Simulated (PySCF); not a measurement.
# [NH3]+ (SMILES [NH3+]): UPBE/SBKJC (core potential)

Aim: the vertical doublet–quartet gap of [NH3]+ at UPBE/SBKJC (core potential), from 2 runs. Input form: a Python script.

The results are computed with PySCF 2.14.0.

12 further runs of the same task are left out: 1 that didn't finish, 11 set aside as unsound or not needed.

## Step 1: The system as given

The species is [NH3]+ (4 atoms), meant as a doublet with charge +1. As SMILES, `[NH3+]`. The coordinates come from a GFN2-xTB relaxation.

Bond lengths: N1–H2 1.028 Å, N1–H3 1.028 Å, N1–H4 1.028 Å. Angles: H2–N1–H3 120.0°, H2–N1–H4 120.0°, H3–N1–H4 120.0°.

## Step 2: The energy at UPBE/SBKJC (core potential)

Input file geometry.xyz:

```xyz
4

N      0.000140    -0.000820    -0.000330
H      0.510700    -0.238750     0.859300
H     -0.995460    -0.239520    -0.089810
H      0.484620     0.479080    -0.769160
```

Input file input.py:

```python
# [NH3+]
from pyscf import gto, dft

mol = gto.Mole()
mol.atom = 'geometry.xyz'
mol.ecp = {'N': 'sbkjc'}
mol.charge = 1
mol.basis = 'sbkjc'
mol.max_memory = 1860
mol.verbose = 4
mol.spin = 1
mol.build()

mf = dft.UKS(mol)
mf.xc = 'pbe'
mf.conv_tol = 1e-10
mf.grids.level = 5
mf.kernel()
if not mf.converged:
    mf = mf.newton().run(mf.mo_coeff, mf.mo_occ)

e_tot = mf.e_tot
print('E(%s) = %.9f' % ('PBE', e_tot))
```

Launch:

```sh
OMP_NUM_THREADS=1 python input.py
```

What it wrote:

```text
PySCF version 2.14.0

[INPUT] num. atoms = 4
[INPUT] num. electrons = 7
[INPUT] charge = 1
[INPUT] spin (= nelec alpha-beta = 2S) = 1
[INPUT] symmetry False subgroup None
[INPUT] Mole.unit = angstrom
[INPUT] Symbol           X                Y                Z      unit          X                Y                Z       unit  Magmom
[INPUT]  1 N      0.000140000000  -0.000820000000  -0.000330000000 AA    0.000264561657  -0.001549575422  -0.000623609621 Bohr   0.0
[INPUT]  2 H      0.510700000000  -0.238750000000   0.859300000000 AA    0.965083131815  -0.451172112240   1.623841658839 Bohr   0.0
[INPUT]  3 H     -0.995460000000  -0.239520000000  -0.089810000000 AA   -1.881146767960  -0.452627201356  -0.169716303247 Bohr   0.0
[INPUT]  4 H      0.484620000000   0.479080000000  -0.769160000000 AA    0.915799074487   0.905329991757  -1.453501745970 Bohr   0.0

nuclear repulsion = 8.61547113591392
number of shells = 10
number of NR pGTOs = 25
number of NR cGTOs = 14
basis = sbkjc
ecp = {'N': 'sbkjc'}

******** <class 'pyscf.dft.uks.UKS'> ********
method = UKS
initial guess = minao
damping factor = 0
level_shift factor = 0
DIIS = <class 'pyscf.scf.diis.CDIIS'>
diis_start_cycle = 1
diis_space = 8
diis_damp = 0
SCF conv_tol = 1e-10
SCF conv_tol_grad = None
SCF max_cycles = 50
direct_scf = True
direct_scf_tol = 1e-13
number electrons alpha = 4  beta = 3
XC library pyscf.dft.libxc version 7.0.0
    S. Lehtola, C. Steigemann, M. J.T. Oliveira, and M. A.L. Marques.,  SoftwareX 7, 1–5 (2018)
XC functionals = pbe
    J. P. Perdew, K. Burke, and M. Ernzerhof.,  Phys. Rev. Lett. 77, 3865 (1996)
    J. P. Perdew, K. Burke, and M. Ernzerhof.,  Phys. Rev. Lett. 78, 1396 (1997)
    J. P. Perdew, K. Burke, and M. Ernzerhof.,  Phys. Rev. Lett. 77, 3865 (1996)
    J. P. Perdew, K. Burke, and M. Ernzerhof.,  Phys. Rev. Lett. 78, 1396 (1997)
radial grids:
    Treutler-Ahlrichs [JCP 102, 346 (1995); DOI:10.1063/1.469408] (M4) radial grids

becke partition: Becke, JCP 88, 2547 (1988); DOI:10.1063/1.454033
pruning grids: <function nwchem_prune>
grids dens level: 5
symmetrized grids: False
atomic radii adjust function: <function treutler_atomic_radii_adjust>
small_rho_cutoff = 0
Set gradient conv threshold to 1e-05
tot grids = 112736
init E= -10.8074695943994
[... the frontier-level lines of each cycle are left out ...]

cycle= 1 E= -10.8883944104489  delta_E= -0.0809  |g|= 0.88  |ddm|= 1.66
cycle= 2 E= -10.8692341756459  delta_E= 0.0192  |g|= 0.899  |ddm|= 1.48
cycle= 3 E= -11.3155595315505  delta_E= -0.446  |g|= 0.0132  |ddm|= 0.788
cycle= 4 E= -11.3157298902552  delta_E= -0.00017  |g|= 0.00256  |ddm|= 0.0271
cycle= 5 E= -11.3157382849555  delta_E= -8.39e-06  |g|= 0.00041  |ddm|= 0.00483
cycle= 6 E= -11.3157385202642  delta_E= -2.35e-07  |g|= 3.42e-05  |ddm|= 0.000893
cycle= 7 E= -11.3157385212282  delta_E= -9.64e-10  |g|= 1.19e-06  |ddm|= 5.37e-05
cycle= 8 E= -11.3157385212295  delta_E= -1.31e-12  |g|= 3.39e-07  |ddm|= 3.49e-06
Extra cycle  E= -11.3157385212296  delta_E= -1.14e-13  |g|= 1.58e-07  |ddm|= 1.09e-06
converged SCF energy = -11.3157385212296  <S^2> = 0.75265908  2S+1 = 2.0026573
E(PBE) = -11.315738521
```

It took 2.6 s on 1 thread of Intel Xeon Platinum 8259CL at 2.50GHz (Skylake/Cascade Lake), shared host; peak memory 0.18 GiB.

## Step 3: The quartet at the same level

Input file run.py:

```python
from pyscf import gto, dft

molecule = gto.M(
    atom='''
N        0.000140      -0.000820      -0.000330
H        0.510700      -0.238750       0.859300
H       -0.995460      -0.239520      -0.089810
H        0.484620       0.479080      -0.769160
''',
    charge=1,
    basis='sbkjc',
    verbose=3,
    spin=3,
    ecp={'N': 'sbkjc'},
    max_memory=1860,
)

ks = dft.UKS(molecule)
ks.xc = 'pbe'
ks.grids.level = 5
ks.conv_tol = 1e-10
ks.kernel()
if not ks.converged:
    ks = ks.newton().run(ks.mo_coeff, ks.mo_occ)

etot = ks.e_tot
print('E(%s) = %.9f' % ('PBE', etot))
```

Launch:

```sh
OMP_NUM_THREADS=1 python run.py
```

What it wrote:

```text
WARN: HOMO 0.118681319742661 >= LUMO -0.325906967960255

WARN: HOMO -0.485678952613563 >= LUMO -1.24564805176357

WARN: HOMO -0.328323725914271 >= LUMO -0.834740977595916

WARN: HOMO -0.327936485466227 >= LUMO -0.836214516809211

WARN: HOMO -0.315063021109288 >= LUMO -0.833772798860462

WARN: HOMO -0.325549127612755 >= LUMO -0.841525641366669

WARN: HOMO -0.324870769414044 >= LUMO -0.840442556732539

WARN: HOMO -0.324920097416779 >= LUMO -0.839655374754807

WARN: HOMO -0.324552756656224 >= LUMO -0.836981367375171

WARN: HOMO -0.324365085114479 >= LUMO -0.837222976134945

WARN: HOMO -0.324395878889624 >= LUMO -0.836801792214447

WARN: HOMO -0.324381281651428 >= LUMO -0.837405748005665

WARN: HOMO -0.324388690656826 >= LUMO -0.837085074228402

WARN: HOMO -0.324392765688583 >= LUMO -0.837166344489808

WARN: HOMO -0.324393262867443 >= LUMO -0.837162071664734

WARN: HOMO -0.324393319212263 >= LUMO -0.837162421128816

WARN: HOMO -0.324393411991341 >= LUMO -0.837162483437528

converged SCF energy = -10.7660277121162  <S^2> = 3.750977  2S+1 = 4.0004885
E(PBE) = -10.766027712
```

Run time: 4.2 s. Hardware: 1 thread of Intel Xeon Platinum 8259CL at 2.50GHz (Skylake/Cascade Lake), shared host; peak memory 0.18 GiB.

## Step 4: Outcome

At UPBE/SBKJC (core potential):

| quantity | value |
| --- | --- |
| doublet: total energy | -11.31574 Eh |
| doublet: HOMO energy (highest over α and β) | -18.00 eV |
| doublet: LUMO energy (lowest over α and β) | -14.19 eV |
| doublet: ⟨S²⟩ | 0.753 |
| quartet: total energy | -10.76603 Eh |
| quartet: HOMO energy (highest over α and β) | -8.83 eV |
| quartet: ⟨S²⟩ | 3.751 |
| vertical energy of the quartet above the doublet | 14.958 eV |

What this shows: At this shape the quartet lies 14.96 eV (345 kcal/mol) above the doublet. Mulliken charges (doublet) run from -0.32 on N1 to +0.44 on H2. Mulliken charges (quartet) run from +0.01 on H4 to +0.46 on N1; they depend strongly on the basis.
